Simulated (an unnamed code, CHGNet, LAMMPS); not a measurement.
**fcc Al, longitudinal phonon frequency at L**

Reference value: 323 cm⁻¹ (measured, temperature not stated, no zero-point or thermal correction; as tabulated in Savrasov and Savrasov (1996), arXiv:cond-mat/9604124).

### Question
What do EAM Al_jnp.eam, Lennard-Jones jacobson2022, CHGNet 0.3.0, r²SCAN give, and how far is each from the reference?

### Answer

```csv
level (code),value (cm⁻¹),cell (Å³/atom),difference (%)
EAM Al_jnp.eam (LAMMPS),324,15.85,+0.3
Lennard-Jones jacobson2022 (LAMMPS),677,16.48,+110
CHGNet 0.3.0 (CHGNet),96,16.53,-70
r²SCAN (unnamed code),348,15.90,+7.7
```

Of these levels EAM Al_jnp.eam (+0.3 %) comes nearest. Lennard-Jones jacobson2022 (+110 %) misses by most. Within 10 %: EAM Al_jnp.eam, r²SCAN. CHGNet 0.3.0 also makes fcc Al dynamically unstable, with imaginary transverse modes at X, so its phonons fail in more than this one frequency.

The reference has no zero-point or thermal correction, while the calculations are for a static lattice, so the differences are not the levels' errors alone.  Each level is taken at its own relaxed cell. The unnamed code's density-functional and Hartree–Fock values are scalar-relativistic unless marked +SOC, with PAW data made under PBE.

Empirical potentials (EAM Al_jnp.eam, Lennard-Jones jacobson2022) are fitted to chosen data, which need not cover the solid at hand: agreement can be built in, and what lay outside the fit can be far off. Machine-learned potentials (CHGNet 0.3.0) are trained on DFT data, which may include these solids.

Differences are worked out from the printed values.

The unnamed code is a quantum-chemistry and plane-wave program.
